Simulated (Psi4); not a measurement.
# HF/def2-SVPD run of C3H4 (SMILES C#CC)

What is the vertical ionisation energy of C3H4 at HF/def2-SVPD? The job is set up through a Python script.

The calculation is run with Psi4 1.11.

4 further runs of the same task are left out: 4 set aside as unsound or not needed.

**What was measured.**

NIST CCCBDB quotes, for the gas: dipole moment 0.78 D.

The results are compared with them further down.

## Step 1: The structure to begin with

The species is C3H4 (7 atoms), meant as a singlet with charge 0. As SMILES, `C#CC`. Geometry: relaxed at PBE0-D4/def2-TZVP.

Bond lengths: C1–C2 1.200 Å, C2–C3 1.449 Å, C1–H4 1.064 Å, C3–H5 1.093 Å, C3–H6 1.093 Å, C3–H7 1.093 Å. Angles: C1–C2–C3 180.0°, C2–C1–H4 180.0°, C2–C3–H5 110.9°, C2–C3–H6 110.9°, C2–C3–H7 110.9°, H5–C3–H6 108.0°, H5–C3–H7 108.0°, H6–C3–H7 108.0°.

## Step 2: Energy and forces at HF/def2-SVPD

c3h4.py

```python
import psi4

psi4.set_memory('2200 MB')
psi4.set_num_threads(1)
psi4.core.set_output_file('psi4.out', False)

m = psi4.geometry("""
0 1
C     -1.347190    -0.669570    -0.791960
C     -0.396330    -0.196990    -0.233110
C      0.752130     0.373790     0.442180
H     -2.190260    -1.088470    -1.287720
H      1.261230     1.096880    -0.199350
H      0.449670     0.887820     1.357540
H      1.470770    -0.403460     0.712420
symmetry c1
""")

psi4.set_options({
    'basis': 'def2-SVPD',
    'puream': True,
    'e_convergence': 1e-09,
    'd_convergence': 1e-08,
    'scf_type': 'pk',
})

energy_value, wavefunction = psi4.gradient("scf", return_wfn=True)
psi4.oeprop(wavefunction, "MAYER_INDICES", "LOWDIN_CHARGES", "MULLIKEN_CHARGES")
print('gradient / Eh bohr^-1')
print(energy_value.np.round(6))
print(f'energy = {wavefunction.energy():.10f} Eh')
```

Run with:

```bash
$ python c3h4.py
```

psi4.out:

```text
[...]
  Running in c1 symmetry.
[...]
  Nuclear repulsion =   58.945343781628985
[...]
  Multiplicity = 1
[...]
  Nalpha       = 11
  Nbeta        = 11
[...]
    Number of basis functions: 92
[...]
   @RHF iter   1:  -115.71310248033001   -7.79212e-01   3.43684e-03 DIIS/ADIIS
[...]
   @RHF iter  10:  -115.78378027137100   -1.08855e-11   2.85797e-09 DIIS
[...]
    Orbital Energies [Eh]
    ---------------------
    Doubly Occupied:
       1A    -11.256177     2A    -11.239378     3A    -11.225291
       4A     -1.049131     5A     -0.949744     6A     -0.713726
       7A     -0.627168     8A     -0.592894     9A     -0.592893
      10A     -0.387219    11A     -0.387218
[...]
  @RHF Final Energy:  -115.78378027137100
   => Energetics <=
    Nuclear Repulsion Energy =             58.9453437816289849
    One-Electron Energy =                -271.4165706143750185
    Two-Electron Energy =                  96.6874465613750260
    Total Energy =                       -115.7837802713710005
[...]
 Multipole Moments:
 ------------------------------------------------------------------------------------
     Multipole            Electronic (a.u.)      Nuclear  (a.u.)        Total (a.u.)
 ------------------------------------------------------------------------------------
 L = 1.  Multiply by 2.5417464519 to convert [e a0] to [Debye]
 Dipole X            :         -1.7191037            1.9502263            0.2311226
 Dipole Y            :         -0.8544392            0.9693508            0.1149116
 Dipole Z            :         -1.0107624            1.1466301            0.1358677
 Magnitude           :                                                    0.2916889
[...]
  -Total Gradient:
     Atom            X                  Y                   Z
    ------   -----------------  -----------------  -----------------
       1       -0.015185526616    -0.007553494627    -0.008905289886
       2        0.025820457299     0.012834639989     0.015158688262
       3       -0.012727622619    -0.006327238729    -0.007475646124
       4       -0.000017596368    -0.000005000098    -0.000017064202
       5        0.001011186719     0.001224428031    -0.000849044252
       6       -0.000231843186     0.000902170585     0.001538229755
       7        0.001330944771    -0.001075505151     0.000550126447
[...]
  Mulliken Charges: (a.u.)
   Center  Symbol    Alpha    Beta     Spin     Total
       1     C     3.45523  3.45523  0.00000 -0.91046
       2     C     2.78385  2.78385  0.00000  0.43230
       3     C     2.83003  2.83003  0.00000  0.33993
       4     H     0.49904  0.49904  0.00000  0.00192
       5     H     0.47727  0.47727  0.00000  0.04546
       6     H     0.47729  0.47729  0.00000  0.04543
       7     H     0.47729  0.47729  0.00000  0.04543
   Total alpha = 11.00000, Total beta = 11.00000, Total charge =  0.00000
  Lowdin Charges: (a.u.)
[...]
```

Standard output:

```text
gradient / Eh bohr^-1
[[-1.5186e-02 -7.5530e-03 -8.9050e-03]
 [ 2.5820e-02  1.2835e-02  1.5159e-02]
 [-1.2728e-02 -6.3270e-03 -7.4760e-03]
 [-1.8000e-05 -5.0000e-06 -1.7000e-05]
 [ 1.0110e-03  1.2240e-03 -8.4900e-04]
 [-2.3200e-04  9.0200e-04  1.5380e-03]
 [ 1.3310e-03 -1.0760e-03  5.5000e-04]]
energy = -115.7837802714 Eh
```

Wall time 9.9 s (1 thread of AMD EPYC 7R43 (Zen 3), shared host); peak memory 0.31 GiB.

## Step 3: The doublet cation: the energy at UHF/def2-SVPD

calc.py

```python
import psi4

psi4.set_memory(2200000000)
psi4.set_num_threads(1)
psi4.set_output_file('output.dat', False)

molecule = psi4.geometry("""
1 2
C     -1.347190    -0.669570    -0.791960
C     -0.396330    -0.196990    -0.233110
C      0.752130     0.373790     0.442180
H     -2.190260    -1.088470    -1.287720
H      1.261230     1.096880    -0.199350
H      0.449670     0.887820     1.357540
H      1.470770    -0.403460     0.712420
symmetry c1
""")

options = {'reference': 'uhf', 'puream': True, 'e_convergence': 1e-09, 'd_convergence': 1e-08, 'scf_type': 'pk', 'maxiter': 100}
psi4.set_options(options)

result, w = psi4.energy('scf/def2-SVPD', return_wfn=True)
psi4.oeprop(w, 'MULLIKEN_CHARGES', 'WIBERG_LOWDIN_INDICES', 'DIPOLE')
print(f'total energy {result:.8f} hartree = {result * 27.211386:.5f} eV')
```

Run with:

```bash
$ python calc.py
```

output.dat:

```text
[...]
  Running in c1 symmetry.
[...]
  Nuclear repulsion =   58.945343781628985
[...]
  Multiplicity = 2
[...]
  Nalpha       = 11
  Nbeta        = 10
[...]
    Number of basis functions: 92
[...]
   @UHF iter   1:  -115.38639544728053   -4.52505e-01   2.52273e-03 DIIS/ADIIS
[...]
   @UHF iter  17:  -115.44897503061839   -6.13909e-12   7.80059e-09 DIIS
[...]
   @S^2 Observed:                7.556812950E-01
[...]
    Orbital Energies [Eh]
    ---------------------
    Alpha Occupied:
       1A    -11.602111     2A    -11.585734     3A    -11.485990
       4A     -1.403285     5A     -1.235594     6A     -1.020801
       7A     -0.898312     8A     -0.855227     9A     -0.834523
      10A     -0.744706    11A     -0.710226
    Alpha Virtual:
      12A     -0.112571    13A     -0.085506    14A     -0.082493
      15A     -0.040314    16A     -0.015202    17A      0.043654
      18A      0.046795    19A      0.051198    20A      0.054427
      21A      0.063347    22A      0.082066    23A      0.090751
      24A      0.126246    25A      0.151013    26A      0.151347
[...]
  @UHF Final Energy:  -115.44897503061839
   => Energetics <=
    Nuclear Repulsion Energy =             58.9453437816289849
    One-Electron Energy =                -264.9916350504641969
    Two-Electron Energy =                  90.5973162382168198
    Total Energy =                       -115.4489750306183851
  UHF NO Occupations:
  HONO-2 :    9  A 1.9994140
  HONO-1 :   10  A 1.9987595
[...]
 Multipole Moments:
 ------------------------------------------------------------------------------------
     Multipole            Electronic (a.u.)      Nuclear  (a.u.)        Total (a.u.)
 ------------------------------------------------------------------------------------
 L = 1.  Multiply by 2.5417464519 to convert [e a0] to [Debye]
 Dipole X            :         -2.3919507            1.9502263           -0.4417244
 Dipole Y            :         -1.1787070            0.9693508           -0.2093562
 Dipole Z            :         -1.3844347            1.1466301           -0.2378047
 Magnitude           :                                                    0.5436005
[...]
  Mulliken Charges: (a.u.)
   Center  Symbol    Alpha    Beta     Spin     Total
       1     C     3.77419  3.11421  0.65998 -0.88840
       2     C     2.76202  2.33980  0.42222  0.89818
       3     C     2.77299  2.89052 -0.11753  0.33649
       4     H     0.39205  0.43180 -0.03975  0.17614
       5     H     0.42685  0.42251  0.00434  0.15063
       6     H     0.44264  0.38433  0.05831  0.17303
       7     H     0.42924  0.41682  0.01242  0.15393
   Total alpha = 11.00000, Total beta = 10.00000, Total charge =  1.00000
  Wiberg Bond Indices using Orthogonal Lowdin Orbitals:
[...]
```

On the terminal:

```text
total energy -115.44897503 hartree = -3141.52662 eV
```

It took 6.9 s on 1 thread of AMD EPYC 7R43 (Zen 3), shared host; peak memory 0.32 GiB.

## Step 4: Summary of results

At HF/def2-SVPD:

| quantity | value |
| --- | --- |
| singlet C3H4: total energy | -115.78378 Eh |
| singlet C3H4: dipole moment | 0.74 D |
| singlet C3H4: HOMO energy | -10.54 eV |
| singlet C3H4: LUMO energy | 2.60 eV |
| singlet C3H4: HOMO–LUMO gap | 13.14 eV |
| singlet C3H4: largest force on an atom | 1.675 eV/Å |
| doublet cation: total energy | -115.44898 Eh |
| doublet cation: HOMO energy (highest over α and β) | -18.83 eV |
| doublet cation: LUMO energy (lowest over α and β) | -7.81 eV |
| doublet cation: ⟨S²⟩ | 0.756 |
| vertical ionisation energy (to the doublet cation) | 9.111 eV |

**Reading.** Removing an electron at fixed nuclei costs 9.11 eV (879 kJ/mol). The largest force (singlet C3H4) is 1.68 eV/Å: the shape isn't a stationary point for this species at this level. The negative HOMO energy of the first species, 10.54 eV, lies 1.43 eV above that difference. At HF/def2-SVPD: Experiment gives 0.78 D for the dipole moment (NIST CCCBDB), so the computed value is 0.04 D (5 %) too low. Mulliken charges (doublet cation) run from -0.89 on C1 to +0.90 on C2; in a basis this large or diffuse they mean little.
